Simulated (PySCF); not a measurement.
# wB97M-V/cc-pVTZ (nlc grid 1) run of NF3 (nitrogen trifluoride)

What is the vertical ionisation energy of NF3 (nitrogen trifluoride) at wB97M-V/cc-pVTZ (nlc grid 1)? Input form: a Python script.

Program for the calculation: PySCF 2.14.0.

### 1 The molecule

NF3: 4 atoms, total charge 0, spin state singlet. SMILES: `FN(F)F`. The shape is that of a PBE0-D4/def2-TZVP optimisation.

Bond lengths: F1–N2 1.360 Å, N2–F3 1.360 Å, N2–F4 1.360 Å. Angles: F1–N2–F3 102.1°, F1–N2–F4 102.1°, F3–N2–F4 102.1°.

### 2 The energy at wB97M-V/cc-pVTZ (nlc grid 1)

Contents of calc.py:

```python
from pyscf import gto, dft

system = gto.M(
    atom='''
F    0.614010   0.000340   1.066930
N    0.353420  -0.074150  -0.266250
F   -0.636280  -1.006490  -0.312240
F   -0.331150   1.080310  -0.488440
''',
    max_memory=1860,
    basis='cc-pvtz',
    charge=0,
    verbose=4,
)

mf = dft.RKS(system)
mf.xc = 'wb97m-v'
mf.grids.level = 4
mf.conv_tol = 1e-10
mf.nlcgrids.level = 1
mf.kernel()
if not mf.converged:
    mf = mf.newton().run(mf.mo_coeff, mf.mo_occ)

e_final = mf.e_tot
print('E(%s) = %.9f' % ('WB97M-V', e_final))
```

The run is started by

```sh
$ OMP_NUM_THREADS=1 python calc.py
```

What it wrote:

```text
PySCF version 2.14.0

[INPUT] num. atoms = 4
[INPUT] num. electrons = 34
[INPUT] charge = 0
[INPUT] spin (= nelec alpha-beta = 2S) = 0
[INPUT] symmetry False subgroup None
[INPUT] Mole.unit = angstrom
[INPUT] Symbol           X                Y                Z      unit          X                Y                Z       unit  Magmom
[INPUT]  1 F      0.614010000000   0.000340000000   1.066930000000 AA    1.160310737744   0.000642506882   2.016205494082 Bohr   0.0
[INPUT]  2 N      0.353420000000  -0.074150000000  -0.266250000000 AA    0.667867006944  -0.140123192136  -0.503139580665 Bohr   0.0
[INPUT]  3 F     -0.636280000000  -1.006490000000  -0.312240000000 AA   -1.202394938538  -1.901990447113  -0.590048085134 Bohr   0.0
[INPUT]  4 F     -0.331150000000   1.080310000000  -0.488440000000 AA   -0.625782806150   2.041490029629  -0.923017828283 Bohr   0.0

nuclear repulsion = 134.276059643879
number of shells = 36
number of NR pGTOs = 168
number of NR cGTOs = 120
basis = cc-pvtz
ecp = {}

******** <class 'pyscf.dft.rks.RKS'> ********
method = RKS
initial guess = minao
damping factor = 0
level_shift factor = 0
DIIS = <class 'pyscf.scf.diis.CDIIS'>
diis_start_cycle = 1
diis_space = 8
diis_damp = 0
SCF conv_tol = 1e-10
SCF conv_tol_grad = None
SCF max_cycles = 50
direct_scf = True
direct_scf_tol = 1e-13
XC library pyscf.dft.libxc version 7.0.0
    S. Lehtola, C. Steigemann, M. J.T. Oliveira, and M. A.L. Marques.,  SoftwareX 7, 1–5 (2018)
XC functionals = wb97m-v
radial grids:
    Treutler-Ahlrichs [JCP 102, 346 (1995); DOI:10.1063/1.469408] (M4) radial grids

becke partition: Becke, JCP 88, 2547 (1988); DOI:10.1063/1.454033
pruning grids: <function nwchem_prune>
grids dens level: 4
symmetrized grids: False
atomic radii adjust function: <function treutler_atomic_radii_adjust>
** Following is NLC and NLC Grids **
NLC functional = wb97m-v
radial grids:
    Treutler-Ahlrichs [JCP 102, 346 (1995); DOI:10.1063/1.469408] (M4) radial grids

becke partition: Becke, JCP 88, 2547 (1988); DOI:10.1063/1.454033
pruning grids: <function nwchem_prune>
grids dens level: 1
symmetrized grids: False
atomic radii adjust function: <function treutler_atomic_radii_adjust>
small_rho_cutoff = 0
Set gradient conv threshold to 1e-05
Initial guess from minao.
tot grids = 114384
tot grids = 21024
init E= -354.497176298342
  HOMO = -0.302043791079631  LUMO = 0.113589440144164  gap/eV = 11.30996
cycle= 1 E= -353.894781107818  delta_E= 0.602  |g|= 1.17  |ddm|= 1.69
  HOMO = -0.499662114584227  LUMO = -0.0374405101931554  gap/eV = 12.57769
cycle= 2 E= -353.704100620167  delta_E= 0.191  |g|= 1.76  |ddm|= 1.12
  HOMO = -0.473502928809371  LUMO = 0.107435614310376  gap/eV = 15.80814
cycle= 3 E= -354.140354098418  delta_E= -0.436  |g|= 0.0705  |ddm|= 0.609
  HOMO = -0.458167749745929  LUMO = 0.135023394969098  gap/eV = 16.14155
cycle= 4 E= -354.141177406082  delta_E= -0.000823  |g|= 0.0299  |ddm|= 0.0474
  HOMO = -0.461858585464791  LUMO = 0.132679313627391  gap/eV = 16.17820
cycle= 5 E= -354.141333104007  delta_E= -0.000156  |g|= 0.00602  |ddm|= 0.019
  HOMO = -0.46090922831632  LUMO = 0.133957251692828  gap/eV = 16.18714
cycle= 6 E= -354.141357785364  delta_E= -2.47e-05  |g|= 0.00173  |ddm|= 0.0113
  HOMO = -0.461145138364973  LUMO = 0.133751644199735  gap/eV = 16.18797
cycle= 7 E= -354.141360837621  delta_E= -3.05e-06  |g|= 0.000289  |ddm|= 0.0056
  HOMO = -0.461101773395551  LUMO = 0.133825403806475  gap/eV = 16.18879
cycle= 8 E= -354.141360919425  delta_E= -8.18e-08  |g|= 6.69e-05  |ddm|= 0.000963
  HOMO = -0.461102185295836  LUMO = 0.133826927272047  gap/eV = 16.18885
cycle= 9 E= -354.141360922027  delta_E= -2.6e-09  |g|= 2.75e-05  |ddm|= 0.000138
  HOMO = -0.461102852222934  LUMO = 0.133826848497157  gap/eV = 16.18886
cycle= 10 E= -354.14136092227  delta_E= -2.43e-10  |g|= 1.88e-05  |ddm|= 3.36e-05
  HOMO = -0.461102851694955  LUMO = 0.133826413416919  gap/eV = 16.18885
cycle= 11 E= -354.141360922339  delta_E= -6.91e-11  |g|= 3.25e-06  |ddm|= 1.25e-05
  HOMO = -0.461102656659852  LUMO = 0.133826803017542  gap/eV = 16.18886
Extra cycle  E= -354.141360922345  delta_E= -5.57e-12  |g|= 2.51e-06  |ddm|= 3.64e-06
converged SCF energy = -354.141360922345
E(WB97M-V) = -354.141360922
```

Run time: 60 s. Hardware: 1 thread of Arm Neoverse V1, shared host; peak memory 0.7 GiB.

### 3 The doublet cation at the same level

Contents of geometry.xyz:

```xyz
4

F      0.614010     0.000340     1.066930
N      0.353420    -0.074150    -0.266250
F     -0.636280    -1.006490    -0.312240
F     -0.331150     1.080310    -0.488440
```

Contents of job.py:

```python
from pyscf import gto, dft

mol = gto.M(
    atom='geometry.xyz',
    spin=1,
    basis='cc-pvtz',
    max_memory=1860,
    verbose=3,
    charge=1,
)

mf = dft.UKS(mol, xc='wb97m-v')
mf.grids.level = 4
mf.nlcgrids.level = 1
mf.conv_tol = 1e-10
mf.kernel()
if not mf.converged:
    mf = mf.newton().run(mf.mo_coeff, mf.mo_occ)

e_tot = mf.e_tot
print('E = %.10f Eh' % e_tot)
```

The run is started by

```sh
$ OMP_NUM_THREADS=1 python job.py
```

What it wrote:

```text
WARN: HOMO -0.30204379107963 >= LUMO -0.302043791079639

converged SCF energy = -353.651160829981  <S^2> = 0.75728072  2S+1 = 2.0072675
E = -353.6511608300 Eh
```

Wall time 1.7 min (1 thread of Arm Neoverse V1, shared host); peak memory 0.7 GiB.

### 4 Outcome

Level: wB97M-V/cc-pVTZ (nlc grid 1).

| quantity | value |
| --- | --- |
| singlet NF3: total energy | -354.14136 Eh |
| singlet NF3: dipole moment | 0.14 D |
| singlet NF3: HOMO energy | -12.55 eV |
| singlet NF3: LUMO energy | 3.64 eV |
| singlet NF3: HOMO–LUMO gap | 16.19 eV |
| doublet cation: total energy | -353.65116 Eh |
| doublet cation: HOMO energy (highest over α and β) | -23.39 eV |
| doublet cation: LUMO energy (lowest over α and β) | -14.09 eV |
| doublet cation: ⟨S²⟩ | 0.757 |
| vertical ionisation energy (to the doublet cation) | 13.339 eV |

**Reading.** Removing an electron at fixed nuclei costs 13.34 eV (308 kcal/mol). −ε(HOMO) before ionisation, 12.55 eV, is 0.79 eV below this ionisation energy. Mulliken charges (singlet NF3) run from -0.11 on F1 to +0.33 on N2.
